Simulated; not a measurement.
# CH₅B (triplet): correlated methods under varied settings at distance B1–H4 along a hydrogen transfer = 1.674 Å

Aim: run CH₅B (triplet) at one geometry under a spread of methods and options, and see what each costs and gives.

Method: the settings change from run to run; program: unnamed code, Gaussian basis.

7 further runs of the same task are left out: 6 that didn't finish, 1 set aside as unsound or not needed.

## 1. The geometry

The geometry derives from fragments relaxed apart (PBE0/def2-TZVP) and kept rigid, so it is no stationary point. A hydrogen atom is moved between rigid fragments.

7 atoms, charge 0, spin multiplicity 3.

Atoms are counted from 1 here; the program's logs count them from 0.

Bond lengths: B1–H2 1.193 Å, B1–H3 1.193 Å, H4–C5 1.282 Å, C5–H6 1.079 Å, C5–H7 1.079 Å. Angles: H2–B1–H3 120.0°, H4–C5–H6 112.6°, H4–C5–H7 112.6°, H6–C5–H7 134.8°.

Geometry (Å):

```xyz
7

B    -1.5355    0.0000    0.0000
H    -2.1323    1.0336    0.0000
H    -2.1323   -1.0336    0.0000
H     0.1385    0.0000    0.0000
C     1.4205    0.0000    0.0000
H     1.8349    0.0000    0.9962
H     1.8349    0.0000   -0.9962
```

## 2. MRCISD+Q(relaxed)(6,5)/6-31G

File in.yaml:

```yaml
crystal:
  periodic: [false, false, false]
  atoms:
    - {symbol: B, position_ang: [-1.535545, 0.000000, 0.000000]}
    - {symbol: H, position_ang: [-2.132278, 1.033571, 0.000000]}
    - {symbol: H, position_ang: [-2.132278, -1.033571, 0.000000]}
    - {symbol: H, position_ang: [0.138455, 0.000000, 0.000000]}
    - {symbol: C, position_ang: [1.420455, 0.000000, 0.000000]}
    - {symbol: H, position_ang: [1.834923, 0.000000, 0.996161]}
    - {symbol: H, position_ang: [1.834923, 0.000000, -0.996161]}
basis:
  gaussian: {orbitals: 6-31G}
magnetization: {spin_polarized: false, initial_magnetization: 2}
correlation: {method: fic_mrcisd_q_relaxed, electrons: outside_noble_gas, active_space: {window: {electrons: 6, orbitals: 5}, states: [{multiplicity: 3, weights: [1, 1, 0.5]}], root: 0}}
scf: {lower_state_search: off}
```

On the command line:

```console
$ dft run in.yaml --threads 1 --pin off --events-out ev --progress --plain --max-ram 2393MiB
```

The program printed (excerpt; [...] marks lines left out):

```text
Functional definition: HF
  name "HF"
  cite "Fock, Z. Phys. 61, 126 (1930) doi:10.1007/BF01340294"
  parent pbe
[...]
648 factors; integrals over basis functions are off by at most 1.8e-7 eV
[...]
mean field -1775.19487124 eV, -65.2372082478 hartree, gradient 4.0e-6 eV, S^2 2.000000; 0 other end points of the search recorded, 0 dependent functions left out
reference -1775.19487124 eV, -65.2372082478 hartree; 9, 7 occupied and 19, 21 virtual orbitals, 648 factors
state -1775.04834311 eV, -65.2318234381 hartree
state -1774.28327549 eV, -65.2037077218 hartree
state -1770.32139711 eV, -65.0581113768 hartree
contracted CI cycle   1: correlation 0.00000000 eV, 0.0000000000 hartree, residual 1.58e1 eV
contracted CI cycle   2: correlation -4.08303837 eV, -0.1500488926 hartree, residual 3.27e0 eV
contracted CI cycle   3: correlation -4.29655521 eV, -0.1578954918 hartree, residual 8.67e-1 eV
contracted CI cycle   4: correlation -4.31303168 eV, -0.1585009908 hartree, residual 2.42e-1 eV
contracted CI cycle   5: correlation -4.31434461 eV, -0.1585492401 hartree, residual 7.13e-2 eV
contracted CI cycle   6: correlation -4.31445275 eV, -0.1585532141 hartree, residual 2.27e-2 eV
contracted CI cycle   7: correlation -4.31446368 eV, -0.1585536159 hartree, residual 6.69e-3 eV
contracted CI cycle   8: correlation -4.31446470 eV, -0.1585536533 hartree, residual 2.01e-3 eV
[...]
contracted CI cycle   9: correlation -4.12800788 eV, -0.1517014914 hartree, residual 1.10e-3 eV
state -1774.28327549 eV, -65.2037077218 hartree; corrected -1778.76175420 eV, -65.3682887786 hartree
contracted CI cycle   1: correlation 0.00000000 eV, 0.0000000000 hartree, residual 1.58e1 eV
contracted CI cycle   2: correlation -4.19647015 eV, -0.1542174334 hartree, residual 3.28e0 eV
contracted CI cycle   3: correlation -4.42060826 eV, -0.1624543570 hartree, residual 1.00e0 eV
contracted CI cycle   4: correlation -4.44035479 eV, -0.1631800288 hartree, residual 3.78e-1 eV
contracted CI cycle   5: correlation -4.44387225 eV, -0.1633092932 hartree, residual 1.48e-1 eV
contracted CI cycle   6: correlation -4.44454226 eV, -0.1633339153 hartree, residual 7.80e-2 eV
contracted CI cycle   7: correlation -4.44472013 eV, -0.1633404519 hartree, residual 3.71e-2 eV
contracted CI cycle   8: correlation -4.44475414 eV, -0.1633417021 hartree, residual 1.30e-2 eV
contracted CI cycle   9: correlation -4.44475808 eV, -0.1633418468 hartree, residual 5.35e-3 eV
contracted CI cycle  10: correlation -4.44475875 eV, -0.1633418715 hartree, residual 2.75e-3 eV
contracted CI cycle  11: correlation -4.44475897 eV, -0.1633418792 hartree, residual 1.41e-3 eV
contracted CI cycle  12: correlation -4.44475902 eV, -0.1633418812 hartree, residual 5.04e-4 eV
contracted CI cycle  13: correlation -4.44475902 eV, -0.1633418814 hartree, residual 2.19e-4 eV
state -1770.32139711 eV, -65.0581113768 hartree; corrected -1775.20855963 eV, -65.2377112870 hartree
Total energy: -1779.75621115 eV, -65.4048343975 hartree
Checks for a lower state left out: stability, starts, cluster_reference, orbital_swaps, neighbouring_geometries, increment
```

Wall time 1.4 s (1 thread of Arm Neoverse V2, shared host).

From the report: 24 determinants; active occupations (of the averaged states) 1.99, 1.97, 0.81, 0.63, 0.60.

## 3. CCSDT/STO-3G

Edit in.yaml of step 2 so:

```diff
@@ -11,5 +11,8 @@
 basis:
-  gaussian: {orbitals: 6-31G}
-magnetization: {spin_polarized: false, initial_magnetization: 2}
-correlation: {method: fic_mrcisd_q_relaxed, electrons: outside_noble_gas, active_space: {window: {electrons: 6, orbitals: 5}, states: [{multiplicity: 3, weights: [1, 1, 0.5]}], root: 0}}
-scf: {lower_state_search: off}
+  gaussian: {orbitals: STO-3G}
+magnetization: {spin_polarized: true, initial_magnetization: 2}
+hamiltonian: {xc: {name: B3LYP}}
+correlation: {method: ccsdt, electrons: outside_noble_gas, diis_vectors: 4}
+accuracy: high
+scf: {lower_state_search: full}
+output: {forces: true}
```

Launched as before.

The program printed (excerpt; [...] marks lines left out):

```text
Functional definition: B3LYP
  name "B3LYP"
  cite "Stephens, Devlin, Chabalowski & Frisch, J. Phys. Chem. 98, 11623 (1994) doi:10.1021/j100096a001"
  cite "Becke, Phys. Rev. A 38, 3098 (1988) doi:10.1103/PhysRevA.38.3098"
  cite "Lee, Yang & Parr, Phys. Rev. B 37, 785 (1988) doi:10.1103/PhysRevB.37.785"
  cite "Vosko, Wilk & Nusair, Can. J. Phys. 58, 1200 (1980) doi:10.1139/p80-159"
[...]
244 factors; integrals over basis functions are off by at most 1.1e-8 eV
[...]
mean field -1766.72207515 eV, -64.9258387347 hartree, gradient 6.3e-8 eV, S^2 2.012238; 7 other end points of the search recorded, 0 dependent functions left out
2 core orbitals not correlated: weight in the atoms' cores, before any rotation towards them, 1.000 or more for the frozen orbitals, at most 0.000 for the correlated occupied ones
reference -1753.68136421 eV, -64.4466014469 hartree; 7, 5 occupied and 6, 8 virtual orbitals, 244 factors
second order -1.91006717 eV of doubles, -0.09144170 eV of singles
cycle   1  -2.59153766 eV  change   -5.9e-1 eV  update   5.9e-2
[...]
cycle  25  -2.96953081 eV  change   -1.0e-9 eV  update   1.1e-9
[...]
Total energy: -1756.65089502 eV, -64.5557296913 hartree
Atom 0 at    -1.535545     0.000000     0.000000 Å, force    -0.354505    -0.000000    -0.000000 eV/Å
Atom 1 at    -2.132278     1.033571     0.000000 Å, force     0.192356    -0.091383    -0.000000 eV/Å
Atom 2 at    -2.132278    -1.033571     0.000000 Å, force     0.192356     0.091383    -0.000000 eV/Å
Atom 3 at     0.138455     0.000000     0.000000 Å, force     1.866742    -0.000000    -0.000000 eV/Å
Atom 4 at     1.420455     0.000000     0.000000 Å, force    -4.414221    -0.000000    -0.000000 eV/Å
Atom 5 at     1.834923     0.000000     0.996161 Å, force     1.258636    -0.000000     0.532770 eV/Å
Atom 6 at     1.834923     0.000000    -0.996161 Å, force     1.258636    -0.000000    -0.532770 eV/Å
Dipole moment:    -0.008359    -0.000000     0.000000 e Å
```

Wall time 9 s (1 thread of Arm Neoverse V2, shared host).

From the report: ⟨S²⟩ of the determinant 2.012 (pure triplet: 2.00); correlation -2.9695 eV; T1 0.012; largest double amplitude 0.07. The orbitals are Kohn-Sham ones, so correlation energy and T1 don't compare with those on Hartree-Fock orbitals.

## 4. CISD/6-31G

Edit in.yaml of step 3 so:

```diff
@@ -11,7 +11,5 @@
 basis:
-  gaussian: {orbitals: STO-3G}
-magnetization: {spin_polarized: true, initial_magnetization: 2}
-hamiltonian: {xc: {name: B3LYP}}
-correlation: {method: ccsdt, electrons: outside_noble_gas, diis_vectors: 4}
-accuracy: high
+  gaussian: {orbitals: 6-31G}
+magnetization: {spin_polarized: false, initial_magnetization: 2}
+correlation: {active_space: {ras: {orbitals: [7, 2, 19], electrons: 16, max_holes: 2, max_particles: 2}, fixed_orbitals: true}}
 scf: {lower_state_search: full}
```

Launched as before.

The program printed (excerpt; [...] marks lines left out):

```text
Functional definition: HF
  name "HF"
  cite "Fock, Z. Phys. 61, 126 (1930) doi:10.1007/BF01340294"
  parent pbe
[...]
413 factors; integrals over basis functions are off by at most 2.8e-4 eV
[...]
mean field -1775.19485681 eV, -65.2372077175 hartree, gradient 4.0e-6 eV, S^2 2.000000; 8 other end points of the search recorded, 0 dependent functions left out
reference -1775.19485681 eV, -65.2372077175 hartree; 9, 7 occupied and 19, 21 virtual orbitals, 413 factors
state -1779.46385130 eV, -65.3940903714 hartree
[...]
Total energy: -1779.46385130 eV, -65.3940903714 hartree
Atom 0 at    -1.535545     0.000000     0.000000 Å, force    -0.611763     0.000000     0.000000 eV/Å
Atom 1 at    -2.132278     1.033571     0.000000 Å, force     0.084094     0.305299    -0.000000 eV/Å
Atom 2 at    -2.132278    -1.033571     0.000000 Å, force     0.084094    -0.305299     0.000000 eV/Å
Atom 3 at     0.138455     0.000000     0.000000 Å, force     1.956506    -0.000000     0.000000 eV/Å
Atom 4 at     1.420455     0.000000     0.000000 Å, force    -3.092029     0.000000    -0.000000 eV/Å
Atom 5 at     1.834923     0.000000     0.996161 Å, force     0.789549     0.000000    -0.079790 eV/Å
Atom 6 at     1.834923     0.000000    -0.996161 Å, force     0.789549     0.000000     0.079790 eV/Å
Dipole moment:    -0.047408    -0.000000    -0.000000 e Å
```

Wall time 5.5 s (1 thread of Arm Neoverse V2, shared host).

From the report: 43,854 determinants.

## 5. CCSD on UHF/6-31G

Edit in.yaml of step 4 so:

```diff
@@ -12,5 +12,5 @@
   gaussian: {orbitals: 6-31G}
-magnetization: {spin_polarized: false, initial_magnetization: 2}
-correlation: {active_space: {ras: {orbitals: [7, 2, 19], electrons: 16, max_holes: 2, max_particles: 2}, fixed_orbitals: true}}
-scf: {lower_state_search: full}
+magnetization: {spin_polarized: true, initial_magnetization: 2}
+hamiltonian: {pseudopotentials: {relativity: scalar}}
+correlation: {method: ccsd, electrons: outside_noble_gas}
 output: {forces: true}
```

Same command.

The program printed (excerpt; [...] marks lines left out):

```text
Functional definition: HF
  name "HF"
  cite "Fock, Z. Phys. 61, 126 (1930) doi:10.1007/BF01340294"
  parent pbe
[...]
413 factors; integrals over basis functions are off by at most 2.8e-4 eV
[...]
mean field -1776.07645574 eV, -65.2696058808 hartree, gradient 8.5e-6 eV, S^2 2.047530; 4 other end points of the search recorded, 0 dependent functions left out
determinant -1776.07645574 eV, -65.2696058808 hartree, with singles and doubles -1780.25771355 eV, -65.4232642710 hartree
determinant -1774.82317043 eV, -65.2235484948 hartree, with singles and doubles -1779.24313790 eV, -65.3859793033 hartree
2 core orbitals not correlated: weight in the atoms' cores, before any rotation towards them, 1.000 or more for the frozen orbitals, at most 0.000 for the correlated occupied ones
reference -1776.07645574 eV, -65.2696058808 hartree; 7, 5 occupied and 19, 21 virtual orbitals, 413 factors
second order -3.25118207 eV of doubles, -0.00000000 eV of singles
cycle   1  -4.18131651 eV  change   -5.9e-5 eV  update   2.6e-4
[...]
cycle   7  -4.18146374 eV  change   -2.2e-6 eV  update   6.1e-7
[...]
Total energy: -1780.25791949 eV, -65.4232718390 hartree
Relativity: scalar
Atom 0 at    -1.535545     0.000000     0.000000 Å, force    -0.505355     0.000000     0.000000 eV/Å
Atom 1 at    -2.132278     1.033571     0.000000 Å, force     0.030301     0.388669    -0.000000 eV/Å
Atom 2 at    -2.132278    -1.033571     0.000000 Å, force     0.030301    -0.388669    -0.000000 eV/Å
Atom 3 at     0.138455     0.000000     0.000000 Å, force     1.773637     0.000000     0.000000 eV/Å
Atom 4 at     1.420455     0.000000     0.000000 Å, force    -2.972313    -0.000000    -0.000000 eV/Å
Atom 5 at     1.834923     0.000000     0.996161 Å, force     0.821714     0.000000     0.051046 eV/Å
Atom 6 at     1.834923     0.000000    -0.996161 Å, force     0.821714     0.000000    -0.051046 eV/Å
Dipole moment:    -0.043338     0.000000     0.000000 e Å
```

It took 1.1 s on 1 thread of Arm Neoverse V2, shared host.

From the report: ⟨S²⟩ of the determinant 2.048 (pure triplet: 2.00); correlation -4.1815 eV; T1 0.011; largest double amplitude 0.05.

## 6. The runs in one table

```tsv
level	correlated	functions	energy (eV)	time
MRCISD+Q(relaxed)(6,5)/6-31G (lowest root of an average)	outside noble gas	28	-1779.7562	1.4 s
CCSDT/STO-3G (on B3LYP orbitals)	outside noble gas	15	-1756.6509	9 s
CISD/6-31G	all	28	-1779.4639	5.5 s
CCSD on UHF/6-31G (relativity set)	outside noble gas	28	-1780.2579	1.1 s
```

## 7. Results

| quantity | value |
| --- | --- |
| runs | 4 |
| quickest | CCSD on UHF/6-31G (relativity set), 1.1 s |
| slowest | CCSDT/STO-3G (on B3LYP orbitals), 9 s |

Total energies in different bases, with other cores or another treatment of relativity can't be set against each other. CCSDT/STO-3G (on B3LYP orbitals) took 8 times as long as CCSD on UHF/6-31G (relativity set); the jobs differ in more than the method.
